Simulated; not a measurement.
With r²SCAN in a plane-wave PAW code, ZnGeP2 in the chalcopyrite structure (I-42d) relaxes to a = 5.447 Å, c = 10.730 Å. Zn has 4 nearest neighbours from 2.36 Å (tetrahedral); Ge has 4 nearest neighbours from 2.33 Å (tetrahedral); P has 4 nearest neighbours from 2.33 Å (tetrahedral). Its formation energy from the elements is -0.29 eV/atom, with no fitted shifts.

It is gapped at this level: 1.43 eV (indirect). The valence maximum lies at Γ and the conduction minimum on the M–S line, 36 % of the way from M (4 equivalent valleys).

Measured, for comparison: gap (eV) 2.05 [pseudodirect; temperature not stated; sources disagree; as given in Sergey N. Rashkeev, Sukit Limpijumnong, Walter R. L. Lambrecht, Physical review. B, Condensed matter (1999), arXiv:cond-mat/9809378] against 1.43 (no spin–orbit coupling); a (Å) 5.463 [temperature not stated; as given in Sergey N. Rashkeev, Sukit Limpijumnong, Walter R. L. Lambrecht, Physical review. B, Condensed matter (1999), arXiv:cond-mat/9809378] against 5.447; c (Å) 10.740 [temperature not stated; as given in Sergey N. Rashkeev, Sukit Limpijumnong, Walter R. L. Lambrecht, Physical review. B, Condensed matter (1999), arXiv:cond-mat/9809378] against 10.730. The calculation is for a static lattice.

The r²SCAN relaxation kept the symmetry of its start. The references are the lowest solids computed at this level, not always the standard phases. Spin–orbit coupling is left out wherever it is not named.

Potentials: the earlier of the program's two PAW sets. The files were generated under PBE; for other functionals the program regenerates the frozen cores, and for LDA and PBEsol the local potential too.
